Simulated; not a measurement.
# CH2ClNO: one molecule under many settings

Aim: run CH2ClNO under a spread of inputs, and see what each costs and gives.

The runs use an electronic-structure code, Gaussian basis; the settings change from run to run.

## Step 1: The molecule

The structure was relaxed beforehand with PBE0-D4 in a triple-zeta def2 set.

SMILES `N=C(O)Cl`, 6 atoms, charge 0, spin multiplicity 1.

Atoms are counted from 1 here; the program's logs count them from 0.

Bond lengths: N1–C2 1.250 Å, N1–H5 1.012 Å, C2–O3 1.329 Å, C2–Cl4 1.737 Å, O3–H6 0.968 Å. Angles: C2–N1–H5 113.2°, N1–C2–O3 123.7°, N1–C2–Cl4 126.5°, O3–C2–Cl4 109.8°, C2–O3–H6 106.1°.

Geometry (Å):

```
N     0.2541    1.0056   -0.3000
C    -0.1300   -0.1530   -0.0297
O     0.5459   -0.9910    0.7504
Cl   -1.5864   -0.9163   -0.5893
H    -0.3826    1.5056   -0.9072
H     1.3411   -0.5148    1.0296
```

## Step 2: PBE0/cc-pVDZ

Options: unrestricted orbitals.

Contents of in.yaml:

```yaml
crystal:
  periodic: [false, false, false]
  atoms:
    - {symbol: N, position_ang: [0.254134, 1.005613, -0.299966]}
    - {symbol: C, position_ang: [-0.129963, -0.153038, -0.029707]}
    - {symbol: O, position_ang: [0.545905, -0.991008, 0.750368]}
    - {symbol: Cl, position_ang: [-1.586436, -0.916314, -0.589343]}
    - {symbol: H, position_ang: [-0.382594, 1.505650, -0.907223]}
    - {symbol: H, position_ang: [1.341054, -0.514802, 1.029570]}
basis:
  gaussian: {orbitals: cc-pVDZ}
magnetization: {spin_polarized: true, initial_magnetization: 0}
hamiltonian: {xc: {name: PBE0}}
output: {forces: true}
```

Started as:

```
$ dft run in.yaml --threads 2 --pin off --events-out ev --progress --plain --max-ram 4352MiB
```

The program printed:

```text
Functional definition: PBE0
  name "PBE0"
  cite "Adamo & Barone, J. Chem. Phys. 110, 6158 (1999) doi:10.1063/1.478522"
  cite "Perdew, Burke & Ernzerhof, Phys. Rev. Lett. 77, 3865 (1996) doi:10.1103/PhysRevLett.77.3865"
  parent pbe
  parameter a = 0.25
  parameter kappa = 0.804
  parameter beta = 0.06672455060314922
  exchange = (1 - a)*pbe_x(kappa = kappa, mu = beta*pi^2/3) + a*exact_x
  correlation = pbe_c(beta = beta)
679 factors; integrals over basis functions are off by at most 1.0e-3 eV
mean field evaluation 1: about -17114.8761 eV, gradient 3.7e1 eV
mean field evaluation 2: about -17106.5387 eV, gradient 5.6e1 eV
mean field evaluation 4: about -17120.0090 eV, gradient 3.3e0 eV
mean field evaluation 8: about -17120.2635 eV, gradient 2.0e-1 eV
mean field evaluation 16: about -17120.2637 eV, gradient 3.3e-5 eV
mean field -17120.26366182 eV, -629.1580850404 hartree, gradient 3.4e-5 eV, S^2 0.000000; 0 other end points of the search recorded, 0 dependent functions left out
the calculation of the forces begins
reference -17120.26367900 eV, -629.1580856717 hartree; 20, 20 occupied and 50, 50 virtual orbitals, 679 factors
Total energy: -17120.26367900 eV, -629.1580856717 hartree
Atom 0 at     0.254134     1.005613    -0.299966 Å, force     0.410986     0.358616     0.097962 eV/Å
Atom 1 at    -0.129963    -0.153038    -0.029707 Å, force     0.132593    -0.104030     0.127861 eV/Å
Atom 2 at     0.545905    -0.991008     0.750368 Å, force    -0.121389    -0.314194     0.060258 eV/Å
Atom 3 at    -1.586436    -0.916314    -0.589343 Å, force    -0.325032    -0.203761    -0.109572 eV/Å
Atom 4 at    -0.382594     1.505650    -0.907223 Å, force    -0.220859     0.112943    -0.187208 eV/Å
Atom 5 at     1.341054    -0.514802     1.029570 Å, force     0.123701     0.150426     0.010700 eV/Å
Dipole moment:     0.108368     0.097128     0.024242 e Å
```

Wall time 2.1 s (2 threads of Arm Neoverse V1, shared host).

Largest force 0.554 eV/Å, dipole 0.71 D, ⟨S²⟩ 0.000.

## Step 3: SVWN5/def2-SVPD

Set apart from the defaults: multiplicity 3, finite nuclei.

in.yaml: that of step 2 with these lines changed.

```diff
@@ -10,5 +10,5 @@
 basis:
-  gaussian: {orbitals: cc-pVDZ}
-magnetization: {spin_polarized: true, initial_magnetization: 0}
-hamiltonian: {xc: {name: PBE0}}
+  gaussian: {orbitals: def2-SVPD, nuclear_model: gaussian}
+magnetization: {spin_polarized: true, initial_magnetization: 2}
+hamiltonian: {xc: {name: SVWN5}}
 output: {forces: true}
```

Same command.

The program printed (excerpt; [...] marks lines left out):

```text
Functional definition: SVWN5
  name "SVWN5"
  cite "Dirac, Proc. Camb. Phil. Soc. 26, 376 (1930) doi:10.1017/S0305004100016108"
  cite "Slater, Phys. Rev. 81, 385 (1951) doi:10.1103/PhysRev.81.385"
  cite "Vosko, Wilk & Nusair, Can. J. Phys. 58, 1200 (1980) doi:10.1139/p80-159"
[...]
933 factors; their error is unknown
[...]
mean field -17040.54132726 eV, -626.2283432830 hartree, gradient 4.0e-6 eV, S^2 2.003214; 6 other end points of the search recorded, 0 dependent functions left out
[...]
reference -17040.54136659 eV, -626.2283447284 hartree; 21, 19 occupied and 85, 87 virtual orbitals, 933 factors
Total energy: -17040.54136659 eV, -626.2283447284 hartree
Atom 0 at     0.254134     1.005613    -0.299966 Å, force     3.321836     8.565787    -1.709595 eV/Å
Atom 1 at    -0.129963    -0.153038    -0.029707 Å, force    -4.554844    -9.211609     1.230307 eV/Å
Atom 2 at     0.545905    -0.991008     0.750368 Å, force     0.795872    -0.587765     0.747826 eV/Å
Atom 3 at    -1.586436    -0.916314    -0.589343 Å, force     0.019723     0.372547    -0.152934 eV/Å
Atom 4 at    -0.382594     1.505650    -0.907223 Å, force    -0.236501     0.625887    -0.412372 eV/Å
Atom 5 at     1.341054    -0.514802     1.029570 Å, force     0.653914     0.235153     0.296769 eV/Å
Dipole moment:     0.146041     0.169202     0.016192 e Å
```

Run time: 3.9 s. Hardware: 2 threads of Arm Neoverse V1, shared host.

Largest force 10.350 eV/Å, dipole 1.08 D, ⟨S²⟩ 2.003.

## Step 4: BHLYP/cc-pVTZ

This run has high accuracy.

in.yaml: that of step 3 with these lines changed.

```diff
@@ -10,5 +10,5 @@
 basis:
-  gaussian: {orbitals: def2-SVPD, nuclear_model: gaussian}
-magnetization: {spin_polarized: true, initial_magnetization: 2}
-hamiltonian: {xc: {name: SVWN5}}
+  gaussian: {orbitals: cc-pVTZ}
+hamiltonian: {xc: {name: BHLYP}}
+accuracy: high
 output: {forces: true}
```

Same command.

The program printed (excerpt; [...] marks lines left out):

```text
Functional definition: BHLYP
  name "BHLYP"
  cite "Becke, J. Chem. Phys. 98, 1372 (1993) doi:10.1063/1.464304"
  cite "Becke, Phys. Rev. A 38, 3098 (1988) doi:10.1103/PhysRevA.38.3098"
  cite "Lee, Yang & Parr, Phys. Rev. B 37, 785 (1988) doi:10.1103/PhysRevB.37.785"
[...]
2642 factors; integrals over basis functions are off by at most 3.4e-9 eV
[...]
mean field -17128.69395321 eV, -629.4678925347 hartree, gradient 4.7e-9 eV, S^2 0.000000; 0 other end points of the search recorded, 0 dependent functions left out
[...]
reference -17128.69397603 eV, -629.4678933733 hartree; 20, 20 occupied and 132, 132 virtual orbitals, 2642 factors
Total energy: -17128.69397603 eV, -629.4678933733 hartree
Atom 0 at     0.254134     1.005613    -0.299966 Å, force    -0.497332    -0.560197    -0.056618 eV/Å
Atom 1 at    -0.129963    -0.153038    -0.029707 Å, force     0.369168     0.497188     0.010478 eV/Å
Atom 2 at     0.545905    -0.991008     0.750368 Å, force     0.328156     0.580881    -0.055223 eV/Å
Atom 3 at    -1.586436    -0.916314    -0.589343 Å, force    -0.013845     0.026253    -0.019184 eV/Å
Atom 4 at    -0.382594     1.505650    -0.907223 Å, force     0.247297    -0.224852     0.246105 eV/Å
Atom 5 at     1.341054    -0.514802     1.029570 Å, force    -0.433443    -0.319272    -0.125558 eV/Å
Dipole moment:     0.065134     0.076354     0.006811 e Å
```

It took 12 s on 2 threads of Arm Neoverse V1, shared host; peak memory 0.6 GiB.

Largest force 0.751 eV/Å, dipole 0.48 D.

## Step 5: B3LYP5/6-31G*

in.yaml: that of step 4 with these lines changed.

```diff
@@ -10,5 +10,3 @@
 basis:
-  gaussian: {orbitals: cc-pVTZ}
-hamiltonian: {xc: {name: BHLYP}}
-accuracy: high
-output: {forces: true}
+  gaussian: {orbitals: "6-31G*"}
+hamiltonian: {xc: {name: B3LYP5}}
```

Launched as before.

The program printed (excerpt; [...] marks lines left out):

```text
Functional definition: B3LYP5
  name "B3LYP5"
  cite "Stephens, Devlin, Chabalowski & Frisch, J. Phys. Chem. 98, 11623 (1994) doi:10.1021/j100096a001"
  cite "Becke, Phys. Rev. A 38, 3098 (1988) doi:10.1103/PhysRevA.38.3098"
  cite "Lee, Yang & Parr, Phys. Rev. B 37, 785 (1988) doi:10.1103/PhysRevB.37.785"
  cite "Vosko, Wilk & Nusair, Can. J. Phys. 58, 1200 (1980) doi:10.1139/p80-159"
[...]
637 factors; integrals over basis functions are off by at most 8.4e-4 eV
[...]
mean field -17124.46421591 eV, -629.3124525558 hartree, gradient 1.3e-5 eV, S^2 0.000000; 0 other end points of the search recorded, 0 dependent functions left out
reference -17124.46438891 eV, -629.3124589137 hartree; 20, 20 occupied and 48, 48 virtual orbitals, 637 factors
Total energy: -17124.46438891 eV, -629.3124589137 hartree
```

It took 0.95 s on 2 threads of Arm Neoverse V1, shared host.

## Step 6: PBEsol/def2-mTZVPP

in.yaml: that of step 5 with these lines changed.

```diff
@@ -10,3 +10,4 @@
 basis:
-  gaussian: {orbitals: "6-31G*"}
-hamiltonian: {xc: {name: B3LYP5}}
+  gaussian: {orbitals: def2-mTZVPP}
+hamiltonian: {xc: {name: PBEsol}}
+output: {forces: true}
```

Launched as before.

The program printed (excerpt; [...] marks lines left out):

```text
Functional definition: PBEsol
  name "PBEsol"
  cite "Perdew et al., Phys. Rev. Lett. 100, 136406 (2008) doi:10.1103/PhysRevLett.100.136406"
  cite "Perdew, Burke & Ernzerhof, Phys. Rev. Lett. 77, 3865 (1996) doi:10.1103/PhysRevLett.77.3865"
  parent pbesol
[...]
867 factors; their error is unknown
[...]
mean field -17085.66930292 eV, -627.8867657997 hartree, gradient 2.5e-5 eV, S^2 0.000000; 0 other end points of the search recorded, 0 dependent functions left out
[...]
reference -17085.66932838 eV, -627.8867667353 hartree; 20, 20 occupied and 84, 84 virtual orbitals, 867 factors
Total energy: -17085.66932838 eV, -627.8867667353 hartree
Atom 0 at     0.254134     1.005613    -0.299966 Å, force     0.499122     0.473736     0.101274 eV/Å
Atom 1 at    -0.129963    -0.153038    -0.029707 Å, force     0.017454    -0.156944     0.080245 eV/Å
Atom 2 at     0.545905    -0.991008     0.750368 Å, force    -0.326864    -0.702151     0.103964 eV/Å
Atom 3 at    -1.586436    -0.916314    -0.589343 Å, force    -0.449488    -0.258518    -0.162036 eV/Å
Atom 4 at    -0.382594     1.505650    -0.907223 Å, force    -0.287551     0.296315    -0.307605 eV/Å
Atom 5 at     1.341054    -0.514802     1.029570 Å, force     0.547325     0.347562     0.184159 eV/Å
Dipole moment:     0.085717     0.072971     0.020896 e Å
```

Wall time 1.2 s (2 threads of Arm Neoverse V1, shared host).

Largest force 0.781 eV/Å, dipole 0.55 D.

## Step 7: CAM-B3LYP/6-31++G**

Options: coordinates scaled by 1.12, a point charge of -1.00 e beside it, D4 dispersion, the search for lower states set to full.

Contents of in.yaml:

```yaml
crystal:
  periodic: [false, false, false]
  atoms:
    - {symbol: N, position_ang: [0.284630, 1.126286, -0.335962]}
    - {symbol: C, position_ang: [-0.145559, -0.171403, -0.033272]}
    - {symbol: O, position_ang: [0.611414, -1.109929, 0.840412]}
    - {symbol: Cl, position_ang: [-1.776808, -1.026272, -0.660064]}
    - {symbol: H, position_ang: [-0.428506, 1.686328, -1.016090]}
    - {symbol: H, position_ang: [1.501980, -0.576578, 1.153118]}
basis:
  gaussian: {orbitals: "6-31++G**", point_charges: [{charge: -1.00, position_ang: [5.772, 0.623, -0.026]}]}
hamiltonian: {xc: {name: CAM-B3LYP}, dispersion: d4}
scf: {lower_state_search: full}
```

Launched as before.

The program printed (excerpt; [...] marks lines left out):

```text
Functional definition: CAM-B3LYP
  name "CAM-B3LYP"
  cite "Yanai, Tew & Handy, Chem. Phys. Lett. 393, 51 (2004) doi:10.1016/j.cplett.2004.06.011"
  cite "Iikura, Tsuneda, Yanai & Hirao, J. Chem. Phys. 115, 3540 (2001) doi:10.1063/1.1383587"
  cite "Becke, Phys. Rev. A 38, 3098 (1988) doi:10.1103/PhysRevA.38.3098"
  cite "Lee, Yang & Parr, Phys. Rev. B 37, 785 (1988) doi:10.1103/PhysRevB.37.785"
  cite "Vosko, Wilk & Nusair, Can. J. Phys. 58, 1200 (1980) doi:10.1139/p80-159"
[...]
  # Exact exchange under (alpha + beta erf(omega r))/r, Becke's under what is left of 1/r.
[...]
927 factors; their error is unknown
240 factors; integrals over basis functions are off by at most 2.4e-5 eV
[...]
mean field -17125.35619764 eV, -629.3452322800 hartree, gradient 3.2e-5 eV, S^2 0.000000; 0 other end points of the search recorded, 0 dependent functions left out
reference -17125.35632995 eV, -629.3452371421 hartree; 20, 20 occupied and 72, 72 virtual orbitals, 927 factors
Total energy: -17125.44012434 eV, -629.3483165293 hartree
```

It took 1.6 s on 2 threads of Arm Neoverse V1, shared host.

## Step 8: MP2/def2-mTZVP

This run has charge +1, multiplicity 2, atoms shaken by 0.15 Å, a grid of angular degree 47, a point charge of 1.00 e beside it, high accuracy, the search for lower states set to off.

Contents of in.yaml:

```yaml
crystal:
  periodic: [false, false, false]
  atoms:
    - {symbol: N, position_ang: [0.224702, 1.111320, -0.217647]}
    - {symbol: C, position_ang: [-0.149589, -0.269943, -0.227595]}
    - {symbol: O, position_ang: [0.632374, -0.939432, 0.742458]}
    - {symbol: Cl, position_ang: [-1.553019, -1.277308, -0.686192]}
    - {symbol: H, position_ang: [-0.419018, 1.537891, -0.675661]}
    - {symbol: H, position_ang: [1.271756, -0.434053, 0.964649]}
basis:
  gaussian: {orbitals: def2-mTZVP, final_grid: {core_spheres: 20, valence_spheres: 16, degree: 47}, point_charges: [{charge: 1.00, position_ang: [5.339, 0.610, -0.290]}]}
total_charge: 1
magnetization: {spin_polarized: true, initial_magnetization: 1}
hamiltonian: {xc: {name: HF}}
correlation: {method: mp2}
accuracy: high
scf: {lower_state_search: off}
output: {forces: true}
```

The command is unchanged.

The program printed (excerpt; [...] marks lines left out):

```text
Functional definition: HF
  name "HF"
  cite "Fock, Z. Phys. 61, 126 (1930) doi:10.1007/BF01340294"
  parent pbe
[...]
1744 factors; integrals over basis functions are off by at most 3.9e-9 eV
[...]
mean field -17071.64895890 eV, -627.3715276604 hartree, gradient 7.2e-8 eV, S^2 0.776085; 0 other end points of the search recorded, 0 dependent functions left out
8 core orbitals not correlated: weight in the atoms' cores, before any rotation towards them, 1.000 or more for the frozen orbitals, at most 0.000 for the correlated occupied ones
reference -17071.64895890 eV, -627.3715276604 hartree; 12, 11 occupied and 70, 71 virtual orbitals, 1744 factors
second order -16.28146531 eV of doubles, -0.00000000 eV of singles
[...]
Total energy: -17087.93042421 eV, -627.9698604746 hartree
Atom 0 at     0.224702     1.111320    -0.217647 Å, force     4.523434    -6.620506     2.815908 eV/Å
Atom 1 at    -0.149589    -0.269943    -0.227595 Å, force     0.834688    -2.410701     4.694313 eV/Å
Atom 2 at     0.632374    -0.939432     0.742458 Å, force   -10.575010    -5.045625    -6.517272 eV/Å
Atom 3 at    -1.553019    -1.277308    -0.686192 Å, force     2.789273     2.485444     0.298422 eV/Å
Atom 4 at    -0.419018     1.537891    -0.675661 Å, force    -6.025987     4.841099    -4.276125 eV/Å
Atom 5 at     1.271756    -0.434053     0.964649 Å, force     8.019504     6.673706     3.031885 eV/Å
Dipole moment:     0.028037     0.399394    -0.069178 e Å
Checks for a lower state left out: starts, cluster_reference, orbital_swaps, neighbouring_geometries, increment
```

It took 7 s on 2 threads of Arm Neoverse V1, shared host.

Largest force 13.408 eV/Å, ⟨S²⟩ 0.776.

## Step 9: B2PLYP/6-31G*

Options: charge +1, multiplicity 2, relativity set to none.

Contents of in.yaml:

```yaml
crystal:
  periodic: [false, false, false]
  atoms:
    - {symbol: N, position_ang: [0.254134, 1.005613, -0.299966]}
    - {symbol: C, position_ang: [-0.129963, -0.153038, -0.029707]}
    - {symbol: O, position_ang: [0.545905, -0.991008, 0.750368]}
    - {symbol: Cl, position_ang: [-1.586436, -0.916314, -0.589343]}
    - {symbol: H, position_ang: [-0.382594, 1.505650, -0.907223]}
    - {symbol: H, position_ang: [1.341054, -0.514802, 1.029570]}
basis:
  gaussian: {orbitals: "6-31G*"}
total_charge: 1
magnetization: {spin_polarized: true, initial_magnetization: 1}
hamiltonian: {xc: {name: B2PLYP}, pseudopotentials: {relativity: none}}
output: {forces: true}
```

The command is unchanged.

The program printed (excerpt; [...] marks lines left out):

```text
Functional definition: B2PLYP
  name "B2PLYP"
  cite "Grimme, J. Chem. Phys. 124, 034108 (2006) doi:10.1063/1.2148954"
  cite "Becke, Phys. Rev. A 38, 3098 (1988) doi:10.1103/PhysRevA.38.3098"
  cite "Lee, Yang & Parr, Phys. Rev. B 37, 785 (1988) doi:10.1103/PhysRevB.37.785"
[...]
637 factors; integrals over basis functions are off by at most 8.4e-4 eV
[...]
mean field -17103.94025007 eV, -628.5582107228 hartree, gradient 3.2e-6 eV, S^2 0.770361; 6 other end points of the search recorded, 0 dependent functions left out
8 core orbitals not correlated: weight in the atoms' cores, before any rotation towards them, 1.000 or more for the frozen orbitals, at most 0.000 for the correlated occupied ones
reference -17103.94035022 eV, -628.5582144034 hartree; 12, 11 occupied and 48, 49 virtual orbitals, 637 factors
second order -19.17734604 eV of doubles, -0.00000000 eV of singles
[...]
Total energy: -17109.11823365 eV, -628.7484981099 hartree
Atom 0 at     0.254134     1.005613    -0.299966 Å, force     1.838935     4.273913    -0.767110 eV/Å
Atom 1 at    -0.129963    -0.153038    -0.029707 Å, force    -2.642712    -7.109739     1.497244 eV/Å
Atom 2 at     0.545905    -0.991008     0.750368 Å, force    -0.841684     1.259006    -1.058048 eV/Å
Atom 3 at    -1.586436    -0.916314    -0.589343 Å, force     0.795956     0.781919     0.137046 eV/Å
Atom 4 at    -0.382594     1.505650    -0.907223 Å, force    -0.227801     0.616201    -0.389078 eV/Å
Atom 5 at     1.341054    -0.514802     1.029570 Å, force     1.077306     0.178700     0.579945 eV/Å
Dipole moment:     0.299038     0.445335    -0.009133 e Å
```

Run time: 10 s. Hardware: 2 threads of Arm Neoverse V1, shared host.

Largest force 7.731 eV/Å, ⟨S²⟩ 0.770.

## Step 10: wB97/cc-pVDZ

This run has unrestricted orbitals, the search for lower states set to off.

in.yaml: that of step 9 with these lines changed.

```diff
@@ -10,6 +10,6 @@
 basis:
-  gaussian: {orbitals: "6-31G*"}
-total_charge: 1
-magnetization: {spin_polarized: true, initial_magnetization: 1}
-hamiltonian: {xc: {name: B2PLYP}, pseudopotentials: {relativity: none}}
+  gaussian: {orbitals: cc-pVDZ}
+magnetization: {spin_polarized: true, initial_magnetization: 0}
+hamiltonian: {xc: {name: wB97}}
+scf: {lower_state_search: off}
 output: {forces: true}
```

The command is unchanged.

The program printed (excerpt; [...] marks lines left out):

```text
Functional definition: wB97
  name "wB97"
  cite "Chai & Head-Gordon, J. Chem. Phys. 128, 084106 (2008) doi:10.1063/1.2834918"
  cite "Becke, J. Chem. Phys. 107, 8554 (1997) doi:10.1063/1.475007"
[...]
  # The coefficients of nought are those of the uniform gas.
[...]
      + integral(e_c_pw_opposite_spin*poly(b97_u_opposite, 1, cos1, cos2, cos3, cos4))
[...]
893 factors; their error is unknown
226 factors; integrals over basis functions are off by at most 1.5e-5 eV
[...]
mean field -17128.54794758 eV, -629.4625269267 hartree, gradient 4.9e-6 eV, S^2 0.000000; 0 other end points of the search recorded, 0 dependent functions left out
[...]
reference -17128.54794161 eV, -629.4625267074 hartree; 20, 20 occupied and 50, 50 virtual orbitals, 893 factors
Total energy: -17128.54794161 eV, -629.4625267074 hartree
Atom 0 at     0.254134     1.005613    -0.299966 Å, force     0.469783     0.426449     0.104476 eV/Å
Atom 1 at    -0.129963    -0.153038    -0.029707 Å, force    -0.208663    -0.152648    -0.060102 eV/Å
Atom 2 at     0.545905    -0.991008     0.750368 Å, force     0.022927    -0.438898     0.203093 eV/Å
Atom 3 at    -1.586436    -0.916314    -0.589343 Å, force    -0.161774    -0.072873    -0.066578 eV/Å
Atom 4 at    -0.382594     1.505650    -0.907223 Å, force    -0.266994     0.098623    -0.209310 eV/Å
Atom 5 at     1.341054    -0.514802     1.029570 Å, force     0.144721     0.139347     0.028421 eV/Å
Dipole moment:     0.106286     0.092995     0.024768 e Å
Checks for a lower state left out: stability, starts, cluster_reference, orbital_swaps, neighbouring_geometries, increment
```

It took 3 s on 2 threads of Arm Neoverse V1, shared host.

Largest force 0.643 eV/Å, dipole 0.69 D, ⟨S²⟩ 0.000.

## Step 11: The runs in one table

| level | charge | multiplicity | geometry | functions | energy (eV) | time |
| --- | --- | --- | --- | --- | --- | --- |
| PBE0/cc-pVDZ | 0 | 1 | relaxed | 70 | -17120.264 | 2.1 s |
| SVWN5/def2-SVPD | 0 | 3 | relaxed | 106 | -17040.541 | 3.9 s |
| BHLYP/cc-pVTZ | 0 | 1 | relaxed | 152 | -17128.694 | 12 s |
| B3LYP5/6-31G* | 0 | 1 | relaxed | 68 | -17124.464 | 0.95 s |
| PBEsol/def2-mTZVPP | 0 | 1 | relaxed | 104 | -17085.669 | 1.2 s |
| CAM-B3LYP/6-31++G** | 0 | 1 | scaled, point charge | 92 | -17125.440 | 1.6 s |
| MP2/def2-mTZVP | 1 | 2 | shaken, point charge | 90 | -17087.930 | 7 s |
| B2PLYP/6-31G* | 1 | 2 | relaxed | 68 | -17109.118 | 10 s |
| wB97/cc-pVDZ | 0 | 1 | relaxed | 70 | -17128.548 | 3 s |

## Step 12: Results

```
                                         quantity                  value
                                             runs                      9
                                         quickest  B3LYP5/6-31G*, 0.95 s
                                          slowest    BHLYP/cc-pVTZ, 12 s
spread of total energies, same state and geometry                43.0 eV
                  dipole, same state and geometry         0.48 to 0.71 D
```

**Reading.** BHLYP/cc-pVTZ took 12 times as long as B3LYP5/6-31G*. The jobs differ in tasks and options as well as level. The totals spread over 43 eV; they can't be compared across methods or bases. At the PBE0-D4/def2-TZVP geometry and in the same state, runs without warnings or point charges leave forces up to 0.78 eV/Å (PBEsol/def2-mTZVPP). At that geometry and state the dipole changes by 47 % between the lowest and highest value.
